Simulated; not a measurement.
Computed properties of Sb₂Ru

Sb2Ru:
```
Sb2Ru
1.0
    5.97845     0.00000     0.00000
    0.00000     6.71449     0.00000
    0.00000     0.00000     3.21419
Ru Sb
2 4
Direct
  0.00000   0.00000   0.00000
  0.50000   0.50000   0.50000
  0.18250   0.35881   0.00000
  0.81750   0.64119   0.00000
  0.68250   0.14119   0.50000
  0.31750   0.85881   0.50000
```

Space group Pnnm (No. 58); conventional cell a = 5.9784 Å, b = 6.7145 Å, c = 3.2142 Å, α = β = γ = 90.00°.

Method: plane-wave PAW r²SCAN. The cell and atoms are relaxed at this level. Other levels are named where they apply.

Cell and energy:

* **Volume per atom**: 21.50 Å³
* **Density**: 8.87 g/cm³
* **Formation energy from the elements (no fitted shifts)**: -0.29 eV/atom

Electronic structure:

Band gap: 0.15 eV (indirect)
Valence-band maximum: at R (k = 0.500, 0.500, 0.500 in fractions of the reciprocal vectors)
Conduction-band minimum: on the Γ–Z line, 56 % of the way from Γ (k = 0.000, 0.000, 0.279 in fractions of the reciprocal vectors) (2 equivalent valleys)
Smallest direct gap on the standard path: 0.75 eV
Electron effective mass: 0.47, 0.61, 1.9 mₑ (principal values)
Gap with spin–orbit coupling: 0.18 eV (the band order may be inverted)

Mechanics:

* **Bulk modulus (Birch–Murnaghan fit)**: 124 GPa
* **Pressure derivative B′**: 4.9

Measured values beside these (the calculation is for a static lattice, so differences also hold thermal and zero-point effects unless the basis says static lattice):

| quantity | measured | r²SCAN | basis and source |
|---|---|---|---|
| gap (eV) | 0.29 | 0.15 (0.18 with spin–orbit coupling) | indirect, transport; temperature not stated; as given in Jan M Tomczak, Journal of Physics Condensed Matter (2018), arXiv:1802.07220 |

The workflow started from an entry of the Crystallography Open Database (COD). Whether it is the stable phase at ambient conditions was not checked. The r²SCAN relaxation kept the symmetry of its start; its stability against distortions is not shown here. No spin polarisation was allowed. The references are the lowest solids computed at this level, not always the standard phases. Spin–orbit coupling is left out wherever it is not named.

Potentials: the later of the program's two PAW sets.
